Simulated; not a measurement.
Data:

GaSb:
```cif
data_GaSb
_chemical_formula_sum 'Sb1 Ga1'
_space_group_name_H-M_alt 'P 1'
_space_group_IT_number 1
_cell_length_a 4.32105
_cell_length_b 4.32105
_cell_length_c 4.32105
_cell_angle_alpha 60.000
_cell_angle_beta 60.000
_cell_angle_gamma 60.000
loop_
_space_group_symop_operation_xyz
  'x, y, z'
loop_
_atom_site_label
_atom_site_type_symbol
_atom_site_fract_x
_atom_site_fract_y
_atom_site_fract_z
_atom_site_occupancy
Sb1 Sb 0.75000 0.75000 0.75000 1
Ga1 Ga 0.00000 0.00000 0.00000 1
```

This is the PBEsol-relaxed structure.

Task: All from PBEsol (plane waves, PAW), unless another level is named. Predict the bulk modulus (Birch–Murnaghan fit).

Result: 51.6 GPa.

Task: Next, the elastic constants (relaxed ions, GPa)?

Result: C11 = 80.9, C12 = 37.0, C44 = 39.2.

Space group F-43m (zinc blende). The PBEsol relaxation kept the symmetry of its start. The measured gap is 0.84 eV (E0, Γ; static lattice; as given in arXiv:2302.06325), which this level misses. As this level gives no gap, shear constants depend on the k-mesh and smearing (Fermi–Dirac, 0.1 eV here). Scalar-relativistic: spin–orbit coupling is off unless named, which matters more the heavier the elements.

Potentials: the later of the program's two PAW sets.
